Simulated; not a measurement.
Results of r²SCAN (plane waves, PAW) for rock-salt RbCl.

Run with plane-wave cutoff 560 eV, 10×10×10 k mesh, Fermi–Dirac smearing 0.01 eV, scalar-relativistic PAW data made under PBE.

Properties against volume:

```tsv
V (Å³/atom)	P (GPa)	direct gap at Γ (eV)
34.008	1.21	5.756
34.732	0.75	5.685
35.455	0.35	5.617
36.179	0.00	5.552
36.902	-0.32	5.489
37.626	-0.59	5.430
38.349	-0.84	5.373
```

A straight line through the gaps at Γ against ln V gives a volume deformation potential dE_g(Γ)/d ln V of -3.2 eV: the gap at Γ widens under compression.

Measured, for comparison: band gap 8.5 eV (temperature not stated, not corrected to a static lattice, sources range from 8.29 to 8.50; as tabulated in Aguado et al. (1998), arXiv:cond-mat/9809176).

Spin–orbit coupling is not included.
